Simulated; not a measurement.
Bulk modulus and its pressure derivative give the pressure that a small compression needs; a soft, simple solid makes a sensitive pressure gauge, a stiff one a good anvil or seat.

NaCl serves as the reference. Hydrostatic compression by 2 % of the volume (V₀/V = 1.0204), no change of phase.

Computed with a plane-wave PAW program. B₀, B₀′: r²SCAN, Birch–Murnaghan fit of energy against volume; volume per atom: r²SCAN, relaxed cell.

Runs started from generated or typed cells of the structure named: PbS; NaCl; ZnSe. Not checked to be the ambient phase: SnAs (rock salt); Sc3BSn (anti-perovskite); Ca3SnH2 (Cmcm, oS24); Rb2HgSnTe4 (I-42m, tI16). No claim is made that these are known or stable phases: Cu3Sn (Pmmn, oP8); PbSn2Se3 (P-3m1, hP6). Spin–orbit coupling is left out unless named.

Definitions used: linear estimate = B₀ × compression; P = (B₀/B₀′)[(V₀/V)^B₀′ − 1]; modulus under load = B₀ + B₀′P; relative pressure = P/P_ref.

```tsv
crystal	B₀ (GPa)	B₀′	V (Å³/atom)	measured B₀ (GPa)	linear estimate (GPa)	Murnaghan pressure (GPa)	modulus there (GPa)	pressure (relative)
PbS (rock salt)	57.8	4.3	26.66	–	1.2	1.219	63.0	2.1
Cu3Sn (Pmmn, oP8)	121	5.7	14.02	–	2.4	2.590	136	4.4
NaCl (rock salt), reference	27.5	4.7	22.04	27.6	0.55	0.5826	30.2	1.00
SnAs (rock salt)	71.9	4.8	23.74	–	1.4	1.525	79.2	2.6
ZnSnN2 (Pna2₁)	151	4.5	13.47	–	3.0	3.192	165	5.5
Sc3BSn (anti-perovskite)	87.8	3.8	20.07	–	1.8	1.843	94.8	2.1
Ca3SnH2 (Cmcm, oS24)	37.6	3.9	21.94	–	0.75	0.7900	40.7	1.36
Rb2HgSnTe4 (I-42m, tI16)	17.0	5.6	37.40	–	0.34	0.3635	19.0	0.62
PbSn2Se3 (P-3m1, hP6)	51.9	4.3	28.02	–	1.0	1.095	56.6	1.88
ZnSe (zinc blende)	65.3	4.4	22.73	62.4	1.3	1.379	71.4	2.4
```

Task: Check the column «pressure (relative)» against the rules: one row is wrong. Find and correct it.

Result: The row of Sc3BSn (anti-perovskite) shows 2.1. From its own inputs, relative pressure: 1.843/0.5826 = 3.2. The other rows agree with the rules.

With the correction: In order of relative pressure, highest first: ZnSnN2 (5.5 ± 0.27), Cu3Sn (Pmmn, oP8) (4.4 ± 0.22), Sc3BSn (anti-perovskite) (3.2 ± 0.16), SnAs (rock salt) (2.6 ± 0.13), ZnSe (2.4 ± 0.12), PbS (2.1 ± 0.11), PbSn2Se3 (P-3m1, hP6) (1.88 ± 0.094), Ca3SnH2 (Cmcm, oS24) (1.36 ± 0.068), NaCl (1.00 ± 0.050), Rb2HgSnTe4 (I-42m, tI16) (0.62 ± 0.031). The ± follows from allowances picked for this note (B₀ 5 %, B₀′ 0.4), carried to first order and added in quadrature, each row's own inputs moving alone; ≈ joins neighbours closer than their two ± added in quadrature.

B₀, computed minus measured: NaCl 0 %, ZnSe +5 %.

B₀′ is the least certain number of such a fit, often by half a unit. Where several phases of a formula are at hand, those over 0.1 eV/atom above the lowest were not drawn (by r²SCAN where it compared them, else by the largest value; a layered or molecular lowest phase counts only with a dispersion term); other phases could lie lower still. Rows were sampled with a lean to familiar crystals, related or not, whatever their agreement with measurement; tables with many equal figures were not kept. Limits of the draw: no layered crystals, B₀′ of 2 to 8; no unfamiliar magnets, and cubic perovskites only if shown or known to be stable. As a rule kept out of such tables: 4f compounds, open-shell compounds run without a Hubbard term, cells found unstable in the tests at hand, cells close to a higher symmetry, and runs set to a pressure or over 12 % in volume from the crystal's fullest run. A dash marks a value that is not given here.

A measured value of the kinds listed is shown where the reference table holds a checked lead value of that kind for the structure, not marked there as doubtful, approximate or recalled, whatever its agreement with ours; values from the Materials Project, the COD, web pages and sources after 2024 are not used, and direct gaps only where our runs find the gap direct. Measured values: NaCl B₀ (static lattice; 0 K value with the zero-point phonon effect removed), as given in Mejia-Rodriguez et al. 2018, arXiv:1807.09216. ZnSe B₀ (temperature not stated), as given in Toher et al. 2017, arXiv:1611.05714. Differences from them hold thermal and zero-point effects unless the basis says static lattice.
